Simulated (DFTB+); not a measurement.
DFTB+ input (SCC-DFTB): The folder sk holds the Slater-Koster set scc that CP2K ships.

```
Geometry = xyzFormat {
4

C     -0.00000000    -0.00000000    -0.59839493
C      0.00000000     0.00000000     0.59839493
H      0.00000000     0.00000000     1.66106699
H     -0.00000000    -0.00000000    -1.66106699
}
Hamiltonian = DFTB {
  SCC = Yes
  SCCTolerance = 1e-8
  MaxSCCIterations = 300
  Charge = 0
  SlaterKosterFiles = Type2FileNames {
    Prefix = "sk/"
    Separator = ""
    Suffix = ".spl"
    LowerCaseTypeName = Yes
  }
  MaxAngularMomentum {
    C = "p"
    H = "s"
  }
  Filling = Fermi { Temperature [K] = 0 }
}
ParserOptions { ParserVersion = 14 }
```

Output:

```
|===============================================================================
|
|  DFTB+ development version
|
|  Copyright (C) 2006 - 2025  DFTB+ developers group
|
|===============================================================================
|
|  When publishing results obtained with DFTB+, please cite the following
|  reference:
|
|    Recent Developments in DFTB+, a Software Package for Efficient Atomistic
|    Quantum Mechanical Simulations, J. Phys. Chem. A 129, 5373−5390 (2025).
|    [https://doi.org/10.1021/acs.jpca.5c01146]
|
|  You should also cite additional publications crediting the parametrization
|  data you use. Please consult the documentation of the SK-files for the
|  references.
|
|===============================================================================

Reading input file 'dftb_in.hsd'
Parser version: 14

--------------------------------------------------------------------------------
Reading SK-files:
./sk/cc.spl
./sk/ch.spl
./sk/hh.spl
Done.

Processed input in HSD format written to 'dftb_pin.hsd'

Starting initialization...
--------------------------------------------------------------------------------
Mode:                        Static calculation
Self consistent charges:     Yes
SCC-tolerance:                 0.100000E-07
Max. scc iterations:                    300
Shell resolved Hubbard:      No
Spin polarisation:           No
Nr. of up electrons:             5.000000
Nr. of down electrons:           5.000000
Periodic boundaries:         No
Electronic solver:           Relatively robust
Mixer:                       Broyden mixer
Mixing parameter:                  0.200000
Nr. of chrg. vec. in memory:            300
Max. SCC-cycles:                        300
Electronic temperature:              0.100000E-07 H      0.272114E-06 eV
Initial charges:             Set automatically (system chrg:   0.000E+00)
Included shells:             C:  s, p
                             H:  s
Extra options:
                             Mulliken analysis

--------------------------------------------------------------------------------

***  Geometry step: 0

 iSCC Total electronic   Diff electronic      SCC error
    1   -0.43184950E+01    0.00000000E+00    0.22927550E+00
    2   -0.43200728E+01   -0.43184950E+01    0.16479197E+00
    3   -0.43217709E+01   -0.15777677E-02    0.59363671E-03
    4   -0.43217710E+01   -0.16981536E-02    0.14319315E-05
>> Charges saved for restart in charges.bin
    5   -0.43217710E+01   -0.22207888E-07    0.11116996E-10

Total Energy:                       -4.1033042303 H         -111.6566 eV
Extrapolated to 0K:                 -4.1033042303 H         -111.6566 eV
Total Mermin free energy:           -4.1033042303 H         -111.6566 eV
Force related energy:               -4.1033042303 H         -111.6566 eV

 Fermi distribution function

Calculation with static geometry

********************************************************************************
 iSCC Total electronic   Diff electronic      SCC error
    5   -0.43217710E+01   -0.22207888E-07    0.11116996E-10
********************************************************************************

 Total charge:     0.00000000

 Atomic gross charges (e)
 Atom           Charge
    1      -0.16261284
    2      -0.16261284
    3       0.16261284
    4       0.16261284

Nr. of electrons (up):     10.00000000
Atom populations (up)
 Atom       Population
    1       4.16261284
    2       4.16261284
    3       0.83738716
    4       0.83738716

l-shell populations (up)
 Atom Sh.   l       Population
    1   1   0       1.25132868
    1   2   1       2.91128416
    2   1   0       1.25132868
    2   2   1       2.91128416
    3   1   0       0.83738716
    4   1   0       0.83738716

Orbital populations (up)
 Atom Sh.   l   m       Population  Label
    1   1   0   0       1.25132868  s
    1   2   1  -1       1.00000000  p_y
    1   2   1   0       0.91128416  p_z
    1   2   1   1       1.00000000  p_x
    2   1   0   0       1.25132868  s
    2   2   1  -1       1.00000000  p_y
    2   2   1   0       0.91128416  p_z
    2   2   1   1       1.00000000  p_x
    3   1   0   0       0.83738716  s
    4   1   0   0       0.83738716  s

Fermi level:                        -0.1291186202 H           -3.5135 eV
Band energy:                        -4.1174434195 H         -112.0413 eV
TS:                                  0.0000000000 H            0.0000 eV
Band free energy (E-TS):            -4.1174434195 H         -112.0413 eV
Extrapolated E(0K):                 -4.1174434195 H         -112.0413 eV
Input / Output electrons (q):     10.0000000000     10.0000000000

Energy H0:                          -4.3274551900 H         -117.7560 eV
Energy SCC:                          0.0056842243 H            0.1547 eV
Total Electronic energy:            -4.3217709658 H         -117.6014 eV
Repulsive energy:                    0.2184667355 H            5.9448 eV
Total energy:                       -4.1033042303 H         -111.6566 eV
Extrapolated to 0:                  -4.1033042303 H         -111.6566 eV
Total Mermin free energy:           -4.1033042303 H         -111.6566 eV
Force related energy:               -4.1033042303 H         -111.6566 eV

Non-constrained calculation

SCC converged

Dipole moment:    0.00000000    0.00000000   -0.00000000 au
Dipole moment:    0.00000000    0.00000000   -0.00000000 Debye
```
